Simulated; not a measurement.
# PH− (doublet): inputs that go wrong at distance P1–H2 = 2.339 Å

2 inputs are run for PH− (doublet) as typed; the log has to tell whether the result can be used and what must change.

Computed with an electronic-structure code, Gaussian basis. Level: the settings change from run to run.

20 further runs of the same task are left out: 1 for a known fault of the program, 16 that didn't finish, 3 set aside as unsound or not needed.

### 1 The geometry

The geometry derives from a PBE0/def2-TZVPD stationary point (not a proven minimum). One bond is set to the value named and the two fragments are kept rigid.

2 atoms, charge -1, spin multiplicity 2.

Atoms are counted from 1 here; the program's logs count them from 0.

No contacts short enough for the rule that draws bonds.

### 2 Try 1

Input file in.yaml:

```yaml
crystal:
  periodic: [false, false, false]
  atoms:
    - {symbol: P, position_ang: [0.000000, 0.000000, 0.000000]}
    - {symbol: H, position_ang: [0.000000, 0.000000, 1.237799]}
basis:
  gaussian: {orbitals: 6-31G}
total_charge: -1
magnetization: {spin_polarized: true, initial_magnetization: 1}
correlation: {method: mp2, electrons: outside_noble_gas}
scf: {lower_state_search: off}
```

Started as:

```bash
dft run in.yaml --threads 1 --pin off --events-out ev --progress --plain --max-ram 2393MiB
```

Standard output:

```text
Functional definition: HF
  name "HF"
  cite "Fock, Z. Phys. 61, 126 (1930) doi:10.1007/BF01340294"
  parent pbe
  exchange = exact_x
  correlation = 0
these checks for a lower state are left out or cut short: stability, starts, cluster_reference, orbital_swaps, neighbouring_geometries, increment
172 factors; integrals over basis functions are off by at most 1.6e-4 eV
mean field evaluation 1: about -9283.9703 eV, gradient 7.1e0 eV
mean field evaluation 2: about -9283.9709 eV, gradient 7.1e0 eV
mean field evaluation 4: about -9284.4857 eV, gradient 4.4e-1 eV
mean field evaluation 8: about -9284.4888 eV, gradient 2.1e-6 eV
mean field -9284.48883796 eV, -341.1986715424 hartree, gradient 2.8e-6 eV, S^2 0.752593; 0 other end points of the search recorded, 0 dependent functions left out
5 core orbitals not correlated: weight in the atoms' cores, before any rotation towards them, 1.000 or more for the frozen orbitals, at most 0.000 for the correlated occupied ones
reference -9284.48883796 eV, -341.1986715424 hartree; 4, 3 occupied and 6, 7 virtual orbitals, 172 factors
second order -1.01656128 eV of doubles, -0.00000000 eV of singles
Total energy: -9285.50539924 eV, -341.2360294805 hartree
Checks for a lower state left out: stability, starts, cluster_reference, orbital_swaps, neighbouring_geometries, increment
```

It took 0.06 s on 1 thread of Arm Neoverse V2, shared host.

Diagnosis: The run converged, which proves nothing about the input. The coordinates are scaled by the bohr-ångström factor. The shortest distance is 1.24 Å, against 2.34 Å in the geometry of step 1. Its energy belongs to another geometry. To mend it, restore the coordinates in ångström.

### 3 Try 2

Input file in.yaml:

```yaml
crystal:
  periodic: [false, false, false]
  atoms:
    - {symbol: P, position_ang: [0.000000, 0.000000, 0.000000]}
    - {symbol: H, position_ang: [0.000000, 0.000000, 2.339000]}
basis:
  gaussian: {orbitals: "6-31++G**"}
total_charge: -1
magnetization: {spin_polarized: false, initial_magnetization: 1}
correlation: {active_space: {ras: {orbitals: [3, 1, 20], electrons: 8, max_holes: 2, max_particles: 2}, fixed_orbitals: true}}
```

Same command.

Standard output:

```text
Functional definition: HF
  name "HF"
  cite "Fock, Z. Phys. 61, 126 (1930) doi:10.1007/BF01340294"
  parent pbe
  exchange = exact_x
  correlation = 0
251 factors; integrals over basis functions are off by at most 3.1e-4 eV
mean field evaluation 1: about -9282.3802 eV, gradient 1.3e1 eV
mean field evaluation 2: about -9282.4079 eV, gradient 1.3e1 eV
mean field evaluation 4: about -9283.7347 eV, gradient 1.3e0 eV
mean field evaluation 8: about -9283.7663 eV, gradient 1.2e-1 eV
mean field evaluation 16: about -9283.6757 eV, gradient 2.6e0 eV
mean field evaluation 32: about -9280.6557 eV, gradient 1.5e1 eV
mean field evaluation 64: about -9282.1101 eV, gradient 5.1e-1 eV
mean field evaluation 96: about -9276.8916 eV, gradient 9.9e0 eV
mean field -9283.76666450 eV, -341.1721321573 hartree, gradient 7.6e-6 eV, S^2 0.750000; 9 other end points of the search recorded, 0 dependent functions left out
reference -9283.76666450 eV, -341.1721321573 hartree; 9, 8 occupied and 20, 21 virtual orbitals, 251 factors
Error: 8 electrons in 24 orbitals form no window around the highest filled level of the reference
```

Wall time 0.27 s (1 thread of Arm Neoverse V2, shared host).

**Diagnosis.** The run stopped with an error. The electron count of the restricted space is wrong. To mend it, count the correlated electrons again.

### 4 How the runs ended

| try | level | ended | cause | time |
| --- | --- | --- | --- | --- |
| 1 | MP2 on UHF/6-31G | converged | the coordinates are scaled by the bohr-ångström factor | 0.06 s |
| 2 | CISD/6-31++G** | stopped by an error | the electron count of the restricted space is wrong | 0.27 s |

1 converged, 1 stopped by an error. The input that converges on a wrong geometry or spin is the dangerous one: no error points at it, so geometry and ⟨S²⟩ have to be checked.
